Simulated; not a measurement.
# P₂+ (doublet): correlated methods under varied settings, part 2 of 2

Gaussian basis; the settings change from run to run.

### Step 9. CCSD on UHF/cc-pVTZ-DK

in.yaml

```yaml
crystal:
  periodic: [false, false, false]
  atoms:
    - {symbol: P, position_ang: [0.000000, 0.000000, 0.000000]}
    - {symbol: P, position_ang: [0.000000, 0.000000, 2.055800]}
basis:
  gaussian: {orbitals: cc-pVTZ-DK}
total_charge: 1
magnetization: {spin_polarized: true, initial_magnetization: 1}
correlation: {method: ccsd, electrons: valence}
```

Command:

```
dft run in.yaml --threads 1 --pin off --events-out ev --progress --plain --max-ram 2393MiB
```

Output:

```text
Functional definition: HF
  name "HF"
  cite "Fock, Z. Phys. 61, 126 (1930) doi:10.1007/BF01340294"
  parent pbe
  exchange = exact_x
  correlation = 0
397 factors; integrals over basis functions are off by at most 1.1e-3 eV
mean field evaluation 1: about -18577.2760 eV, gradient 8.9e0 eV
mean field evaluation 2: about -18577.2844 eV, gradient 8.9e0 eV
mean field evaluation 4: about -18577.9876 eV, gradient 1.4e0 eV
mean field evaluation 8: about -18578.0179 eV, gradient 1.0e-3 eV
mean field evaluation 16: about -18578.0179 eV, gradient 1.4e-4 eV
mean field evaluation 32: about -18579.1196 eV, gradient 1.5e-3 eV
mean field evaluation 64: about -18579.0925 eV, gradient 3.3e-1 eV
mean field evaluation 96: about -18578.0179 eV, gradient 1.0e-6 eV
mean field evaluation 128: about -18579.2310 eV, gradient 4.8e-1 eV
mean field evaluation 160: about -18579.5599 eV, gradient 6.8e-2 eV
mean field evaluation 192: about -18579.2318 eV, gradient 1.7e-5 eV
mean field evaluation 224: about -18579.2318 eV, gradient 7.0e-4 eV
mean field evaluation 256: about -18575.5975 eV, gradient 2.5e-1 eV
mean field evaluation 288: about -18577.9676 eV, gradient 7.5e0 eV
mean field evaluation 320: about -18574.5292 eV, gradient 1.2e1 eV
mean field evaluation 352: about -18574.2836 eV, gradient 1.3e1 eV
mean field evaluation 384: about -18574.9825 eV, gradient 9.7e0 eV
mean field evaluation 416: about -18577.3698 eV, gradient 3.2e-4 eV
mean field evaluation 448: about -18577.1399 eV, gradient 6.3e0 eV
mean field evaluation 480: about -18576.2543 eV, gradient 1.7e-1 eV
mean field evaluation 512: about -18576.2882 eV, gradient 1.7e-2 eV
mean field evaluation 544: about -18576.2396 eV, gradient 6.4e-4 eV
mean field evaluation 576: about -18575.1054 eV, gradient 3.3e0 eV
mean field evaluation 608: about -18579.2318 eV, gradient 1.4e-4 eV
mean field evaluation 640: about -18577.0527 eV, gradient 1.5e0 eV
mean field evaluation 672: about -18576.5678 eV, gradient 1.3e-1 eV
mean field evaluation 704: about -18576.2880 eV, gradient 1.3e-1 eV
mean field evaluation 736: about -18575.6009 eV, gradient 1.6e-1 eV
mean field evaluation 768: about -18575.4253 eV, gradient 5.2e-2 eV
mean field evaluation 800: about -18575.9188 eV, gradient 1.5e-3 eV
mean field evaluation 832: about -18574.5844 eV, gradient 9.4e-4 eV
mean field evaluation 864: about -18576.2882 eV, gradient 4.1e-2 eV
mean field evaluation 896: about -18576.9234 eV, gradient 2.5e0 eV
mean field evaluation 928: about -18577.0835 eV, gradient 1.7e-1 eV
mean field evaluation 960: about -18576.2396 eV, gradient 5.5e-3 eV
mean field evaluation 992: about -18578.0933 eV, gradient 2.2e-1 eV
mean field evaluation 1024: about -18577.0846 eV, gradient 7.6e-2 eV
mean field evaluation 1056: about -18576.2393 eV, gradient 1.6e-1 eV
mean field evaluation 1088: about -18576.2883 eV, gradient 1.1e-2 eV
mean field evaluation 1120: about -18579.2318 eV, gradient 1.4e-2 eV
mean field evaluation 1152: about -18579.2318 eV, gradient 2.0e-2 eV
mean field evaluation 1184: about -18577.7054 eV, gradient 4.7e0 eV
mean field evaluation 1216: about -18576.9275 eV, gradient 3.2e0 eV
mean field evaluation 1248: about -18577.0846 eV, gradient 3.9e-1 eV
mean field evaluation 1280: about -18575.4268 eV, gradient 1.6e-1 eV
mean field evaluation 1312: about -18575.5998 eV, gradient 5.3e-2 eV
mean field evaluation 1344: about -18576.2420 eV, gradient 3.1e-1 eV
mean field evaluation 1376: about -18576.2883 eV, gradient 6.3e-4 eV
mean field -18579.56004588 eV, -682.7862380081 hartree, gradient 1.8e-6 eV, S^2 1.331096; 28 other end points of the search recorded, 0 dependent functions left out
determinant -18579.56004588 eV, -682.7862380081 hartree, with singles and doubles -18586.35747822 eV, -683.0360390391 hartree
determinant -18579.11960994 eV, -682.7700522856 hartree, with singles and doubles -18585.58722590 eV, -683.0077327884 hartree
determinant -18578.09393252 eV, -682.7323593356 hartree, with singles and doubles -18584.07544509 eV, -682.9521758683 hartree
determinant -18578.01786540 eV, -682.7295639205 hartree, with singles and doubles -18585.80257039 eV, -683.0156465524 hartree
determinant -18577.36981542 eV, -682.7057485231 hartree, with singles and doubles -18583.42802959 eV, -682.9283837876 hartree
determinant -18577.08468932 eV, -682.6952703324 hartree, with singles and doubles -18583.51721385 eV, -682.9316612487 hartree
determinant -18576.56791761 eV, -682.6762793221 hartree, with singles and doubles -18582.94867667 eV, -682.9107678927 hartree
determinant -18576.28827039 eV, -682.6660024764 hartree, with singles and doubles -18582.85244184 eV, -682.9072313277 hartree
determinant -18576.26098099 eV, -682.6649996095 hartree, with singles and doubles -18582.79463841 eV, -682.9051070911 hartree
determinant -18576.26041679 eV, -682.6649788756 hartree, with singles and doubles -18582.79922786 eV, -682.9052757500 hartree
determinant -18576.23955232 eV, -682.6642121203 hartree, with singles and doubles -18582.97091424 eV, -682.9115851084 hartree
determinant -18579.23181980 eV, -682.7741759220 hartree, with singles and doubles -18586.44357156 eV, -683.0392029110 hartree
10 core orbitals not correlated: weight in the atoms' cores, before any rotation towards them, 1.000 or more for the frozen orbitals, at most 0.000 for the correlated occupied ones
reference -18579.56004588 eV, -682.7862380081 hartree; 5, 4 occupied and 53, 54 virtual orbitals, 397 factors
second order -5.42832505 eV of doubles, -0.00000000 eV of singles
cycle   1  -6.73457662 eV  change   -3.0e-1 eV  update   2.3e-2
cycle   2  -6.75073641 eV  change   -1.6e-2 eV  update   7.0e-3
cycle   3  -6.75638089 eV  change   -5.6e-3 eV  update   4.1e-3
cycle   4  -6.76639002 eV  change   -1.0e-2 eV  update   2.8e-3
cycle   5  -6.77308020 eV  change   -6.7e-3 eV  update   1.6e-3
cycle   6  -6.77587844 eV  change   -2.8e-3 eV  update   6.5e-4
cycle   7  -6.77710813 eV  change   -1.2e-3 eV  update   2.9e-4
cycle   8  -6.77755677 eV  change   -4.5e-4 eV  update   1.3e-4
cycle   9  -6.77758206 eV  change   -2.5e-5 eV  update   6.3e-5
cycle  10  -6.77764993 eV  change   -6.8e-5 eV  update   2.9e-5
cycle  11  -6.77764341 eV  change    6.5e-6 eV  update   1.3e-5
cycle  12  -6.77764912 eV  change   -5.7e-6 eV  update   4.7e-6
Total energy: -18586.33769500 eV, -683.0353120191 hartree
Relativity: scalar
```

It took 69 s on 1 thread of Intel Xeon at 2.50GHz, shared host.

From the report: ⟨S²⟩ of the determinant 1.331 (pure doublet: 0.75); correlation -6.7776 eV; T1 0.094; largest double amplitude 0.18. The determinant is far from a pure spin state, so its energy mixes those of several spin states (harmless only where they are near-degenerate, as at dissociation).

### Step 10. CCSDT/6-31G

in.yaml

```yaml
crystal:
  periodic: [false, false, false]
  atoms:
    - {symbol: P, position_ang: [0.000000, 0.000000, 0.000000]}
    - {symbol: P, position_ang: [0.000000, 0.000000, 2.055800]}
basis:
  gaussian: {orbitals: 6-31G, point_charges: [{charge: 1.00, position_ang: [4.015, -0.849, -0.423]}]}
total_charge: 1
magnetization: {spin_polarized: true, initial_magnetization: 1}
hamiltonian: {xc: {name: r2SCAN}}
correlation: {method: ccsdt, electrons: outside_noble_gas}
accuracy: high
scf: {omitted_lower_state_checks: [cluster_reference]}
output: {forces: true}
```

The command is unchanged.

Output:

```text
Functional definition: r2SCAN
  name "r2SCAN"
  cite "Furness, Kaplan, Ning, Perdew & Sun, J. Phys. Chem. Lett. 11, 8208 (2020) doi:10.1021/acs.jpclett.0c02405"
  cite "Furness, Kaplan, Ning, Perdew & Sun, J. Phys. Chem. Lett. 11, 9248 (2020) doi:10.1021/acs.jpclett.0c03077"
  parent r2scan
  parameter k0 = 0.174
  parameter k1 = 0.065
  parameter a1 = 4.9479
  exchange = r2scan_x(k0 = k0, k1 = k1, a1 = a1)
  correlation = r2scan_c
these checks for a lower state are left out or cut short: cluster_reference
495 factors; integrals over basis functions are off by at most 3.7e-9 eV
mean field evaluation 1: about -18559.0085 eV, gradient 8.1e0 eV
mean field evaluation 2: about -18559.0076 eV, gradient 8.1e0 eV
mean field evaluation 4: about -18559.3100 eV, gradient 5.3e0 eV
mean field evaluation 8: about -18559.5302 eV, gradient 1.4e-2 eV
mean field evaluation 16: about -18559.5302 eV, gradient 2.5e-4 eV
mean field evaluation 32: about -18559.5302 eV, gradient 3.3e-6 eV
mean field evaluation 64: about -18559.5297 eV, gradient 2.8e-2 eV
mean field evaluation 96: about -18559.2852 eV, gradient 4.5e-1 eV
mean field evaluation 128: about -18559.5291 eV, gradient 4.1e-2 eV
mean field -18559.53020118 eV, -682.0501547919 hartree, gradient 5.2e-8 eV, S^2 0.750687; 10 other end points of the search recorded, 0 dependent functions left out
10 core orbitals not correlated: weight in the atoms' cores, before any rotation towards them, 1.000 or more for the frozen orbitals, at most 0.000 for the correlated occupied ones
reference -18527.64119370 eV, -680.8782553823 hartree; 5, 4 occupied and 11, 12 virtual orbitals, 495 factors
second order -3.56550621 eV of doubles, -0.16559218 eV of singles
cycle   1  -3.46436283 eV  change    2.6e-1 eV  update   9.3e-2
cycle   2  -3.71626292 eV  change   -2.5e-1 eV  update   4.2e-2
cycle   3  -3.85131027 eV  change   -1.4e-1 eV  update   1.9e-2
cycle   4  -3.85283126 eV  change   -1.5e-3 eV  update   6.8e-3
cycle   5  -3.85048826 eV  change    2.3e-3 eV  update   4.0e-3
cycle   6  -3.85206007 eV  change   -1.6e-3 eV  update   1.3e-3
cycle   7  -3.85213347 eV  change   -7.3e-5 eV  update   5.8e-4
cycle   8  -3.85203609 eV  change    9.7e-5 eV  update   3.0e-4
cycle   9  -3.85207335 eV  change   -3.7e-5 eV  update   1.7e-4
cycle  10  -3.85209868 eV  change   -2.5e-5 eV  update   1.1e-4
cycle  11  -3.85209382 eV  change    4.9e-6 eV  update   6.9e-5
cycle  12  -3.85211246 eV  change   -1.9e-5 eV  update   4.0e-5
cycle  13  -3.85210789 eV  change    4.6e-6 eV  update   1.9e-5
cycle  14  -3.85211228 eV  change   -4.4e-6 eV  update   9.6e-6
cycle  15  -3.85211031 eV  change    2.0e-6 eV  update   4.2e-6
cycle  16  -3.85210856 eV  change    1.7e-6 eV  update   2.1e-6
cycle  17  -3.85210863 eV  change   -7.0e-8 eV  update   1.1e-6
cycle  18  -3.85210937 eV  change   -7.3e-7 eV  update   6.4e-7
cycle  19  -3.85210936 eV  change    9.9e-9 eV  update   4.2e-7
cycle  20  -3.85210948 eV  change   -1.2e-7 eV  update   2.8e-7
cycle  21  -3.85210933 eV  change    1.4e-7 eV  update   1.7e-7
cycle  22  -3.85210937 eV  change   -4.1e-8 eV  update   1.2e-7
cycle  23  -3.85210933 eV  change    4.1e-8 eV  update   1.0e-7
cycle  24  -3.85210932 eV  change    1.4e-8 eV  update   9.3e-8
cycle  25  -3.85210930 eV  change    1.7e-8 eV  update   9.5e-8
cycle  26  -3.85210930 eV  change    2.5e-9 eV  update   9.2e-8
cycle  27  -3.85210930 eV  change  -9.6e-12 eV  update   9.2e-8
cycle  28  -3.85210929 eV  change    7.2e-9 eV  update   9.1e-8
cycle  29  -3.85210923 eV  change    6.2e-8 eV  update   8.8e-8
cycle  30  -3.85210925 eV  change   -1.9e-8 eV  update   7.8e-8
cycle  31  -3.85210925 eV  change   -3.6e-9 eV  update   6.0e-8
cycle  32  -3.85210927 eV  change   -2.3e-8 eV  update   4.5e-8
cycle  33  -3.85210930 eV  change   -2.3e-8 eV  update   2.9e-8
cycle  34  -3.85210929 eV  change    9.7e-9 eV  update   2.0e-8
cycle  35  -3.85210929 eV  change   -7.1e-9 eV  update   1.3e-8
cycle  36  -3.85210929 eV  change    7.8e-9 eV  update   8.7e-9
cycle  37  -3.85210928 eV  change    4.6e-9 eV  update   6.6e-9
cycle  38  -3.85210928 eV  change  -8.0e-11 eV  update   5.6e-9
cycle  39  -3.85210928 eV  change   7.8e-10 eV  update   5.1e-9
cycle  40  -3.85210928 eV  change  -8.3e-10 eV  update   4.7e-9
cycle  41  -3.85210928 eV  change  -4.7e-10 eV  update   4.3e-9
cycle  42  -3.85210928 eV  change   8.0e-10 eV  update   3.6e-9
cycle  43  -3.85210928 eV  change   -1.8e-9 eV  update   2.9e-9
cycle  44  -3.85210928 eV  change  -1.1e-10 eV  update   2.1e-9
cycle  45  -3.85210928 eV  change   8.2e-10 eV  update   1.2e-9
cycle  46  -3.85210928 eV  change   1.4e-10 eV  update  8.4e-10
WARN: in the space of 8 natural orbitals, full CI finds another state of this spin 0.258 eV below this run's state, or below the method's energy where it doesn't find this run's state
the calculation of the forces begins
Total energy: -18531.49330298 eV, -681.0198177874 hartree
Atom 0 at     0.000000     0.000000     0.000000 Å, force    -0.277203     0.058617    -1.881764 eV/Å
Atom 1 at     0.000000     0.000000     2.055800 Å, force    -0.298284     0.063074     2.095125 eV/Å
Dipole moment:    -0.132845     0.028088     0.155160 e Å
Checks for a lower state left out: cluster_reference
```

It took 74 s on 1 thread of Intel Xeon at 2.50GHz, shared host.

From the report: ⟨S²⟩ of the determinant 0.751 (pure doublet: 0.75); correlation -3.8521 eV; T1 0.015; largest double amplitude 0.19. The orbitals are Kohn-Sham ones, so correlation energy and T1 don't compare with those on Hartree-Fock orbitals. The report marks this result as in doubt.

### Step 11. The runs in one table

 † marks a result that the program doubts.

| level | correlated | functions | energy (eV) | time |
| --- | --- | --- | --- | --- |
| NEVPT4(SD)(7,7)/6-31G* | outside noble gas | 38 | -18539.0635 | 7 s |
| CASSCF(5,5)/def2-SVP |  | 36 | -18529.4875 | 6.5 s |
| HF/cc-pVDZ |  | 36 | -18534.4892 | 11 s |
| MRCISD+Q(relaxed)(5,4)/cc-pVDZ | outside noble gas | 36 | -18540.5814 | 3.3 s |
| NEVPT2(3,3)/6-31G* (mean of several states) | outside noble gas | 38 | -18536.3702 | 6.5 s |
| NEVPT2(5,7)/def2-SVP | all | 36 | -18534.0491 | 6 s |
| MRCISD+Q(relaxed)(3,2)/cc-pVDZ † | valence | 36 | -18540.5057 | 2.5 s |
| CCSD on UHF/cc-pVTZ-DK | valence | 68 | -18586.3377 | 69 s |
| CCSDT/6-31G (beside a point charge, on r2SCAN orbitals) † | outside noble gas | 26 | -18531.4933 | 74 s |

### Step 12. What came out

What follows sums up all 2 parts.

| quantity | value |
| --- | --- |
| runs | 9 |
| quickest | MRCISD+Q(relaxed)(3,2)/cc-pVDZ †, 2.5 s |
| slowest | CCSDT/6-31G (beside a point charge, on r2SCAN orbitals) †, 74 s |

In words: Total energies in different bases, with other cores or another treatment of relativity can't be set against each other. CCSDT/6-31G (beside a point charge, on r2SCAN orbitals) † took 29 times as long as MRCISD+Q(relaxed)(3,2)/cc-pVDZ †; the jobs differ in more than the method.
